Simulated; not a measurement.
**SiHS (quartet): PBE, BLYP, r2SCAN, B97M-V, PBE0, B3LYP over vertical spin and charge gaps, def2-QZVPP**

Aim: run SiHS (quartet) with these functionals over vertical spin and charge gaps, and hold them against the top wave-function level at the same points.

Method: def2-QZVPP, all electrons in the functionals; program: unnamed code, Gaussian basis.

To be run: PBE, BLYP, r2SCAN, B97M-V, PBE0, B3LYP, at charge 0, quartet; charge 0, doublet; charge 0, sextet; charge 1, triplet; charge 1, quintet.

### 1 The system

The geometry is a PBE0/def2-TZVP stationary point (not a proven minimum).

3 atoms, charge 0, spin multiplicity 4.

Atoms are counted from 1 here; the program's logs count them from 0.

Bond lengths: Si1–S2 2.172 Å, Si1–H3 1.496 Å. Angles: S2–Si1–H3 117.1°.

No dispersion term is added; B97M-V holds VV10 nonlocal correlation. B3LYP takes the VWN-RPA correlation.

The geometry shown and the zero of energy belong to the point charge 0, quartet. The yardstick, UCCSD(T), and other wave-function levels (R restricted, U unrestricted, valence and pair active spaces) come from earlier runs.

### 2 PBE, charge 0, quartet

in.yaml

```yaml
crystal:
  periodic: [false, false, false]
  atoms:
    - {symbol: Si, position_ang: [0.000000, -0.094141, 1.124038]}
    - {symbol: S, position_ang: [0.000000, 0.044996, -1.043902]}
    - {symbol: H, position_ang: [0.000000, 1.191747, 1.888549]}
basis:
  gaussian: {orbitals: "def2-QZVPP.json"}
magnetization: {spin_polarized: true, initial_magnetization: 3}
hamiltonian: {xc: {name: PBE}}
output: {orbitals: {seedname: orbitals}}
```

On the command line:

```sh
$ dft run in.yaml --threads 1 --pin off --events-out ev --progress --plain --max-ram 2393MiB
```

The log of the run, cut to the lines that bear on the results:

```text
Functional definition: PBE
  name "PBE"
  cite "Perdew, Burke & Ernzerhof, Phys. Rev. Lett. 77, 3865 (1996) doi:10.1103/PhysRevLett.77.3865"
  parent pbe
[...]
743 factors; their error is unknown
[...]
mean field -18718.22144245 eV, -687.8819503437 hartree, gradient 6.0e-6 eV, S^2 3.756913; 4 other end points of the search recorded, 0 dependent functions left out
reference -18718.22148014 eV, -687.8819517290 hartree; 17, 14 occupied and 153, 156 virtual orbitals, 743 factors
Total energy: -18718.22148014 eV, -687.8819517290 hartree
```

It took 15 s on 1 thread of Arm Neoverse V2, shared host; peak memory 0.32 GiB.

From the report: ⟨S²⟩ of the determinant 3.757 (pure quartet: 3.75).

### 3 PBE, charge 0, doublet

Changes to in.yaml since step 2:

```diff
@@ -8,3 +8,3 @@
   gaussian: {orbitals: "def2-QZVPP.json"}
-magnetization: {spin_polarized: true, initial_magnetization: 3}
+magnetization: {spin_polarized: true, initial_magnetization: 1}
 hamiltonian: {xc: {name: PBE}}
```

Same command.

The log of the run, cut to the lines that bear on the results:

```text
Functional definition: PBE
  name "PBE"
  cite "Perdew, Burke & Ernzerhof, Phys. Rev. Lett. 77, 3865 (1996) doi:10.1103/PhysRevLett.77.3865"
  parent pbe
[...]
743 factors; their error is unknown
[...]
mean field -18720.47128389 eV, -687.9646304918 hartree, gradient 7.3e-5 eV, S^2 0.755353; 7 other end points of the search recorded, 0 dependent functions left out
reference -18720.47131817 eV, -687.9646317516 hartree; 16, 15 occupied and 154, 155 virtual orbitals, 743 factors
Total energy: -18720.47131817 eV, -687.9646317516 hartree
```

Run time: 17 s. Hardware: 1 thread of Arm Neoverse V2, shared host; peak memory 0.3 GiB.

From the report: ⟨S²⟩ of the determinant 0.755 (pure doublet: 0.75).

From charge 0, quartet: -2.250 eV.

### 4 PBE, charge 0, sextet

Changes to in.yaml since step 3:

```diff
@@ -8,3 +8,3 @@
   gaussian: {orbitals: "def2-QZVPP.json"}
-magnetization: {spin_polarized: true, initial_magnetization: 1}
+magnetization: {spin_polarized: true, initial_magnetization: 5}
 hamiltonian: {xc: {name: PBE}}
```

Launched as before.

The log of the run, cut to the lines that bear on the results:

```text
Functional definition: PBE
  name "PBE"
  cite "Perdew, Burke & Ernzerhof, Phys. Rev. Lett. 77, 3865 (1996) doi:10.1103/PhysRevLett.77.3865"
  parent pbe
[...]
743 factors; their error is unknown
[...]
mean field -18712.72431483 eV, -687.6799346297 hartree, gradient 2.6e-5 eV, S^2 8.754193; 6 other end points of the search recorded, 0 dependent functions left out
reference -18712.72435090 eV, -687.6799359553 hartree; 18, 13 occupied and 152, 157 virtual orbitals, 743 factors
Total energy: -18712.72435090 eV, -687.6799359553 hartree
```

It took 16 s on 1 thread of Arm Neoverse V2, shared host; peak memory 0.33 GiB.

From the report: ⟨S²⟩ of the determinant 8.754 (pure sextet: 8.75).

From charge 0, quartet: +5.497 eV.

### 5 PBE, charge 1, triplet

Changes to in.yaml since step 4:

```diff
@@ -8,3 +8,4 @@
   gaussian: {orbitals: "def2-QZVPP.json"}
-magnetization: {spin_polarized: true, initial_magnetization: 5}
+total_charge: 1
+magnetization: {spin_polarized: true, initial_magnetization: 2}
 hamiltonian: {xc: {name: PBE}}
```

The command is unchanged.

The log of the run, cut to the lines that bear on the results:

```text
Functional definition: PBE
  name "PBE"
  cite "Perdew, Burke & Ernzerhof, Phys. Rev. Lett. 77, 3865 (1996) doi:10.1103/PhysRevLett.77.3865"
  parent pbe
[...]
743 factors; their error is unknown
[...]
mean field -18710.82947938 eV, -687.6103007116 hartree, gradient 8.7e-7 eV, S^2 2.005863; 4 other end points of the search recorded, 0 dependent functions left out
reference -18710.82951905 eV, -687.6103021695 hartree; 16, 14 occupied and 154, 156 virtual orbitals, 743 factors
Total energy: -18710.82951905 eV, -687.6103021695 hartree
```

It took 11 s on 1 thread of Arm Neoverse V2, shared host; peak memory 0.28 GiB.

From the report: ⟨S²⟩ of the determinant 2.006 (pure triplet: 2.00).

From charge 0, quartet: +7.392 eV.

### 6 PBE, charge 1, quintet

Changes to in.yaml since step 5:

```diff
@@ -9,3 +9,3 @@
 total_charge: 1
-magnetization: {spin_polarized: true, initial_magnetization: 2}
+magnetization: {spin_polarized: true, initial_magnetization: 4}
 hamiltonian: {xc: {name: PBE}}
```

Launched as before.

The log of the run, cut to the lines that bear on the results:

```text
Functional definition: PBE
  name "PBE"
  cite "Perdew, Burke & Ernzerhof, Phys. Rev. Lett. 77, 3865 (1996) doi:10.1103/PhysRevLett.77.3865"
  parent pbe
[...]
743 factors; their error is unknown
[...]
mean field -18707.91557603 eV, -687.5032167385 hartree, gradient 4.0e-5 eV, S^2 6.005482; 4 other end points of the search recorded, 0 dependent functions left out
reference -18707.91562205 eV, -687.5032184297 hartree; 17, 13 occupied and 153, 157 virtual orbitals, 743 factors
Total energy: -18707.91562205 eV, -687.5032184297 hartree
```

It took 14 s on 1 thread of Arm Neoverse V2, shared host; peak memory 0.31 GiB.

From the report: ⟨S²⟩ of the determinant 6.005 (pure quintet: 6.00).

From charge 0, quartet: +10.306 eV.

### 7 BLYP, charge 0, quartet

Changes to in.yaml since step 6:

```diff
@@ -8,5 +8,3 @@
   gaussian: {orbitals: "def2-QZVPP.json"}
-total_charge: 1
-magnetization: {spin_polarized: true, initial_magnetization: 4}
-hamiltonian: {xc: {name: PBE}}
-output: {orbitals: {seedname: orbitals}}
+magnetization: {spin_polarized: true, initial_magnetization: 3}
+hamiltonian: {xc: {name: BLYP}}
```

The command is unchanged.

The log of the run, cut to the lines that bear on the results:

```text
Functional definition: BLYP
  name "BLYP"
  cite "Becke, Phys. Rev. A 38, 3098 (1988) doi:10.1103/PhysRevA.38.3098"
  cite "Lee, Yang & Parr, Phys. Rev. B 37, 785 (1988) doi:10.1103/PhysRevB.37.785"
[...]
743 factors; their error is unknown
[...]
mean field -18726.96867944 eV, -688.2034053740 hartree, gradient 6.9e-6 eV, S^2 3.755603; 5 other end points of the search recorded, 0 dependent functions left out
reference -18726.96895067 eV, -688.2034153418 hartree; 17, 14 occupied and 153, 156 virtual orbitals, 743 factors
Total energy: -18726.96895067 eV, -688.2034153418 hartree
```

It took 18 s on 1 thread of Arm Neoverse V2, shared host; peak memory 0.32 GiB.

From the report: ⟨S²⟩ of the determinant 3.756 (pure quartet: 3.75).

### 8 BLYP, charge 0, doublet

Changes to in.yaml since step 7:

```diff
@@ -8,3 +8,3 @@
   gaussian: {orbitals: "def2-QZVPP.json"}
-magnetization: {spin_polarized: true, initial_magnetization: 3}
+magnetization: {spin_polarized: true, initial_magnetization: 1}
 hamiltonian: {xc: {name: BLYP}}
```

Launched as before.

The log of the run, cut to the lines that bear on the results:

```text
Functional definition: BLYP
  name "BLYP"
  cite "Becke, Phys. Rev. A 38, 3098 (1988) doi:10.1103/PhysRevA.38.3098"
  cite "Lee, Yang & Parr, Phys. Rev. B 37, 785 (1988) doi:10.1103/PhysRevB.37.785"
[...]
743 factors; their error is unknown
[...]
mean field -18729.37629705 eV, -688.2918836895 hartree, gradient 1.4e-5 eV, S^2 0.754493; 4 other end points of the search recorded, 0 dependent functions left out
reference -18729.37656568 eV, -688.2918935615 hartree; 16, 15 occupied and 154, 155 virtual orbitals, 743 factors
Total energy: -18729.37656568 eV, -688.2918935615 hartree
```

Wall time 13 s (1 thread of Arm Neoverse V2, shared host); peak memory 0.28 GiB.

From the report: ⟨S²⟩ of the determinant 0.754 (pure doublet: 0.75).

From charge 0, quartet: -2.408 eV.

### 9 BLYP, charge 0, sextet

Changes to in.yaml since step 8:

```diff
@@ -8,3 +8,3 @@
   gaussian: {orbitals: "def2-QZVPP.json"}
-magnetization: {spin_polarized: true, initial_magnetization: 1}
+magnetization: {spin_polarized: true, initial_magnetization: 5}
 hamiltonian: {xc: {name: BLYP}}
```

Same command.

The log of the run, cut to the lines that bear on the results:

```text
Functional definition: BLYP
  name "BLYP"
  cite "Becke, Phys. Rev. A 38, 3098 (1988) doi:10.1103/PhysRevA.38.3098"
  cite "Lee, Yang & Parr, Phys. Rev. B 37, 785 (1988) doi:10.1103/PhysRevB.37.785"
[...]
743 factors; their error is unknown
[...]
mean field -18721.27485706 eV, -687.9941612609 hartree, gradient 4.3e-5 eV, S^2 8.753104; 8 other end points of the search recorded, 0 dependent functions left out
reference -18721.27511255 eV, -687.9941706503 hartree; 18, 13 occupied and 152, 157 virtual orbitals, 743 factors
Total energy: -18721.27511255 eV, -687.9941706503 hartree
```

It took 19 s on 1 thread of Arm Neoverse V2, shared host; peak memory 0.34 GiB.

From the report: ⟨S²⟩ of the determinant 8.753 (pure sextet: 8.75).

From charge 0, quartet: +5.694 eV.

### 10 BLYP, charge 1, triplet

Changes to in.yaml since step 9:

```diff
@@ -8,3 +8,4 @@
   gaussian: {orbitals: "def2-QZVPP.json"}
-magnetization: {spin_polarized: true, initial_magnetization: 5}
+total_charge: 1
+magnetization: {spin_polarized: true, initial_magnetization: 2}
 hamiltonian: {xc: {name: BLYP}}
```

Same command.

The log of the run, cut to the lines that bear on the results:

```text
Functional definition: BLYP
  name "BLYP"
  cite "Becke, Phys. Rev. A 38, 3098 (1988) doi:10.1103/PhysRevA.38.3098"
  cite "Lee, Yang & Parr, Phys. Rev. B 37, 785 (1988) doi:10.1103/PhysRevB.37.785"
[...]
743 factors; their error is unknown
[...]
mean field -18719.84049600 eV, -687.9414494646 hartree, gradient 5.5e-6 eV, S^2 2.005097; 4 other end points of the search recorded, 0 dependent functions left out
reference -18719.84077833 eV, -687.9414598399 hartree; 16, 14 occupied and 154, 156 virtual orbitals, 743 factors
Total energy: -18719.84077833 eV, -687.9414598399 hartree
```

Wall time 15 s (1 thread of Arm Neoverse V2, shared host); peak memory 0.31 GiB.

From the report: ⟨S²⟩ of the determinant 2.005 (pure triplet: 2.00).

From charge 0, quartet: +7.128 eV.

### 11 BLYP, charge 1, quintet

Changes to in.yaml since step 10:

```diff
@@ -9,3 +9,3 @@
 total_charge: 1
-magnetization: {spin_polarized: true, initial_magnetization: 2}
+magnetization: {spin_polarized: true, initial_magnetization: 4}
 hamiltonian: {xc: {name: BLYP}}
```

The command is unchanged.

The log of the run, cut to the lines that bear on the results:

```text
Functional definition: BLYP
  name "BLYP"
  cite "Becke, Phys. Rev. A 38, 3098 (1988) doi:10.1103/PhysRevA.38.3098"
  cite "Lee, Yang & Parr, Phys. Rev. B 37, 785 (1988) doi:10.1103/PhysRevB.37.785"
[...]
743 factors; their error is unknown
[...]
mean field -18716.73678307 eV, -687.8273901179 hartree, gradient 1.2e-5 eV, S^2 6.004229; 4 other end points of the search recorded, 0 dependent functions left out
reference -18716.73707181 eV, -687.8274007291 hartree; 17, 13 occupied and 153, 157 virtual orbitals, 743 factors
Total energy: -18716.73707181 eV, -687.8274007291 hartree
```

Wall time 14 s (1 thread of Arm Neoverse V2, shared host); peak memory 0.31 GiB.

From the report: ⟨S²⟩ of the determinant 6.004 (pure quintet: 6.00).

From charge 0, quartet: +10.232 eV.

### 12 r2SCAN, charge 0, quartet

Changes to in.yaml since step 11:

```diff
@@ -8,4 +8,3 @@
   gaussian: {orbitals: "def2-QZVPP.json"}
-total_charge: 1
-magnetization: {spin_polarized: true, initial_magnetization: 4}
-hamiltonian: {xc: {name: BLYP}}
+magnetization: {spin_polarized: true, initial_magnetization: 3}
+hamiltonian: {xc: {name: r2SCAN}}
```

Launched as before.

The log of the run, cut to the lines that bear on the results:

```text
Functional definition: r2SCAN
  name "r2SCAN"
  cite "Furness, Kaplan, Ning, Perdew & Sun, J. Phys. Chem. Lett. 11, 8208 (2020) doi:10.1021/acs.jpclett.0c02405"
  cite "Furness, Kaplan, Ning, Perdew & Sun, J. Phys. Chem. Lett. 11, 9248 (2020) doi:10.1021/acs.jpclett.0c03077"
  parent r2scan
[...]
743 factors; their error is unknown
[...]
mean field -18725.52456300 eV, -688.1503350739 hartree, gradient 9.3e-6 eV, S^2 3.764759; 4 other end points of the search recorded, 0 dependent functions left out
reference -18725.52457882 eV, -688.1503356552 hartree; 17, 14 occupied and 153, 156 virtual orbitals, 743 factors
Total energy: -18725.52457882 eV, -688.1503356552 hartree
```

Wall time 43 s (1 thread of Arm Neoverse V2, shared host); peak memory 0.36 GiB.

From the report: ⟨S²⟩ of the determinant 3.765 (pure quartet: 3.75).

### 13 r2SCAN, charge 0, doublet

Changes to in.yaml since step 12:

```diff
@@ -8,3 +8,3 @@
   gaussian: {orbitals: "def2-QZVPP.json"}
-magnetization: {spin_polarized: true, initial_magnetization: 3}
+magnetization: {spin_polarized: true, initial_magnetization: 1}
 hamiltonian: {xc: {name: r2SCAN}}
```

The command is unchanged.

The log of the run, cut to the lines that bear on the results:

```text
Functional definition: r2SCAN
  name "r2SCAN"
  cite "Furness, Kaplan, Ning, Perdew & Sun, J. Phys. Chem. Lett. 11, 8208 (2020) doi:10.1021/acs.jpclett.0c02405"
  cite "Furness, Kaplan, Ning, Perdew & Sun, J. Phys. Chem. Lett. 11, 9248 (2020) doi:10.1021/acs.jpclett.0c03077"
  parent r2scan
[...]
743 factors; their error is unknown
[...]
mean field -18727.50230019 eV, -688.2230155751 hartree, gradient 1.6e-5 eV, S^2 0.762572; 4 other end points of the search recorded, 0 dependent functions left out
reference -18727.50231508 eV, -688.2230161224 hartree; 16, 15 occupied and 154, 155 virtual orbitals, 743 factors
Total energy: -18727.50231508 eV, -688.2230161224 hartree
```

Wall time 21 s (1 thread of Arm Neoverse V2, shared host); peak memory 0.3 GiB.

From the report: ⟨S²⟩ of the determinant 0.763 (pure doublet: 0.75).

From charge 0, quartet: -1.978 eV.

### 14 r2SCAN, charge 0, sextet

Changes to in.yaml since step 13:

```diff
@@ -8,3 +8,3 @@
   gaussian: {orbitals: "def2-QZVPP.json"}
-magnetization: {spin_polarized: true, initial_magnetization: 1}
+magnetization: {spin_polarized: true, initial_magnetization: 5}
 hamiltonian: {xc: {name: r2SCAN}}
```

The command is unchanged.

The log of the run, cut to the lines that bear on the results:

```text
Functional definition: r2SCAN
  name "r2SCAN"
  cite "Furness, Kaplan, Ning, Perdew & Sun, J. Phys. Chem. Lett. 11, 8208 (2020) doi:10.1021/acs.jpclett.0c02405"
  cite "Furness, Kaplan, Ning, Perdew & Sun, J. Phys. Chem. Lett. 11, 9248 (2020) doi:10.1021/acs.jpclett.0c03077"
  parent r2scan
[...]
743 factors; their error is unknown
[...]
mean field -18719.96711421 eV, -687.9461025978 hartree, gradient 6.3e-5 eV, S^2 8.758532; 2 other end points of the search recorded, 0 dependent functions left out
reference -18719.96712942 eV, -687.9461031566 hartree; 18, 13 occupied and 152, 157 virtual orbitals, 743 factors
Total energy: -18719.96712942 eV, -687.9461031566 hartree
```

It took 14 s on 1 thread of Arm Neoverse V2, shared host; peak memory 0.3 GiB.

From the report: ⟨S²⟩ of the determinant 8.759 (pure sextet: 8.75).

From charge 0, quartet: +5.557 eV.

### 15 r2SCAN, charge 1, triplet

Changes to in.yaml since step 14:

```diff
@@ -8,3 +8,4 @@
   gaussian: {orbitals: "def2-QZVPP.json"}
-magnetization: {spin_polarized: true, initial_magnetization: 5}
+total_charge: 1
+magnetization: {spin_polarized: true, initial_magnetization: 2}
 hamiltonian: {xc: {name: r2SCAN}}
```

The command is unchanged.

The log of the run, cut to the lines that bear on the results:

```text
Functional definition: r2SCAN
  name "r2SCAN"
  cite "Furness, Kaplan, Ning, Perdew & Sun, J. Phys. Chem. Lett. 11, 8208 (2020) doi:10.1021/acs.jpclett.0c02405"
  cite "Furness, Kaplan, Ning, Perdew & Sun, J. Phys. Chem. Lett. 11, 9248 (2020) doi:10.1021/acs.jpclett.0c03077"
  parent r2scan
[...]
743 factors; their error is unknown
[...]
mean field -18717.96898566 eV, -687.8726727279 hartree, gradient 3.3e-6 eV, S^2 2.012740; 4 other end points of the search recorded, 0 dependent functions left out
reference -18717.96900066 eV, -687.8726732791 hartree; 16, 14 occupied and 154, 156 virtual orbitals, 743 factors
Total energy: -18717.96900066 eV, -687.8726732791 hartree
```

Run time: 32 s. Hardware: 1 thread of Arm Neoverse V2, shared host; peak memory 0.36 GiB.

From the report: ⟨S²⟩ of the determinant 2.013 (pure triplet: 2.00).

From charge 0, quartet: +7.556 eV.

### 16 r2SCAN, charge 1, quintet

Changes to in.yaml since step 15:

```diff
@@ -9,3 +9,3 @@
 total_charge: 1
-magnetization: {spin_polarized: true, initial_magnetization: 2}
+magnetization: {spin_polarized: true, initial_magnetization: 4}
 hamiltonian: {xc: {name: r2SCAN}}
```

Launched as before.

The log of the run, cut to the lines that bear on the results:

```text
Functional definition: r2SCAN
  name "r2SCAN"
  cite "Furness, Kaplan, Ning, Perdew & Sun, J. Phys. Chem. Lett. 11, 8208 (2020) doi:10.1021/acs.jpclett.0c02405"
  cite "Furness, Kaplan, Ning, Perdew & Sun, J. Phys. Chem. Lett. 11, 9248 (2020) doi:10.1021/acs.jpclett.0c03077"
  parent r2scan
[...]
743 factors; their error is unknown
[...]
mean field -18715.22198194 eV, -687.7717222031 hartree, gradient 3.1e-5 eV, S^2 6.011214; 0 other end points of the search recorded, 0 dependent functions left out
reference -18715.22199968 eV, -687.7717228550 hartree; 17, 13 occupied and 153, 157 virtual orbitals, 743 factors
Total energy: -18715.22199968 eV, -687.7717228550 hartree
```

It took 10 s on 1 thread of Arm Neoverse V2, shared host; peak memory 0.3 GiB.

From the report: ⟨S²⟩ of the determinant 6.011 (pure quintet: 6.00).

From charge 0, quartet: +10.303 eV.

### 17 B97M-V, charge 0, quartet

Changes to in.yaml since step 16:

```diff
@@ -8,4 +8,3 @@
   gaussian: {orbitals: "def2-QZVPP.json"}
-total_charge: 1
-magnetization: {spin_polarized: true, initial_magnetization: 4}
-hamiltonian: {xc: {name: r2SCAN}}
+magnetization: {spin_polarized: true, initial_magnetization: 3}
+hamiltonian: {xc: {name: B97M-V}}
```

Same command.

The log of the run, cut to the lines that bear on the results:

```text
Functional definition: B97M-V
  name "B97M-V"
  cite "Mardirossian & Head-Gordon, J. Chem. Phys. 142, 074111 (2015) doi:10.1063/1.4907719"
  cite "Becke, J. Chem. Phys. 107, 8554 (1997) doi:10.1063/1.475007"
  cite "Vydrov & Van Voorhis, J. Chem. Phys. 133, 244103 (2010) doi:10.1063/1.3521275"
  # Of w^i u^j: cxij and so on, Table III.
[...]
  gx(w, u) = cx00 + cx01*u + cx02*u^2 + (cx10 + cx11*u)*w
[...]
  gos(w, u) = cos00 + cos01*u + cos03*u^3 + cos10*w + cos32*w^3*u^2
[...]
      + integral(e_c_pw_mod_opposite_spin*gos(b97_w_opposite, b97_u_opposite)) + vv10(b, c)
743 factors; their error is unknown
[...]
mean field -18721.92647933 eV, -688.0181079379 hartree, gradient 5.2e-6 eV, S^2 3.758682; 4 other end points of the search recorded, 0 dependent functions left out
reference -18721.92653458 eV, -688.0181099682 hartree; 17, 14 occupied and 153, 156 virtual orbitals, 743 factors
Total energy: -18721.92653458 eV, -688.0181099682 hartree
```

Run time: 79 s. Hardware: 1 thread of Arm Neoverse V2, shared host; peak memory 0.42 GiB.

From the report: ⟨S²⟩ of the determinant 3.759 (pure quartet: 3.75).

### 18 B97M-V, charge 0, doublet

Changes to in.yaml since step 17:

```diff
@@ -8,3 +8,3 @@
   gaussian: {orbitals: "def2-QZVPP.json"}
-magnetization: {spin_polarized: true, initial_magnetization: 3}
+magnetization: {spin_polarized: true, initial_magnetization: 1}
 hamiltonian: {xc: {name: B97M-V}}
```

Launched as before.

The log of the run, cut to the lines that bear on the results:

```text
Functional definition: B97M-V
  name "B97M-V"
  cite "Mardirossian & Head-Gordon, J. Chem. Phys. 142, 074111 (2015) doi:10.1063/1.4907719"
  cite "Becke, J. Chem. Phys. 107, 8554 (1997) doi:10.1063/1.475007"
  cite "Vydrov & Van Voorhis, J. Chem. Phys. 133, 244103 (2010) doi:10.1063/1.3521275"
  # Of w^i u^j: cxij and so on, Table III.
[...]
  gx(w, u) = cx00 + cx01*u + cx02*u^2 + (cx10 + cx11*u)*w
[...]
  gos(w, u) = cos00 + cos01*u + cos03*u^3 + cos10*w + cos32*w^3*u^2
[...]
      + integral(e_c_pw_mod_opposite_spin*gos(b97_w_opposite, b97_u_opposite)) + vv10(b, c)
743 factors; their error is unknown
[...]
mean field -18724.11736517 eV, -688.0986215074 hartree, gradient 5.8e-5 eV, S^2 0.756883; 4 other end points of the search recorded, 0 dependent functions left out
reference -18724.11741647 eV, -688.0986233928 hartree; 16, 15 occupied and 154, 155 virtual orbitals, 743 factors
Total energy: -18724.11741647 eV, -688.0986233928 hartree
```

It took 27 s on 1 thread of Arm Neoverse V2, shared host; peak memory 0.35 GiB.

From the report: ⟨S²⟩ of the determinant 0.757 (pure doublet: 0.75).

From charge 0, quartet: -2.191 eV.

(Continued in part 2 of 2.)
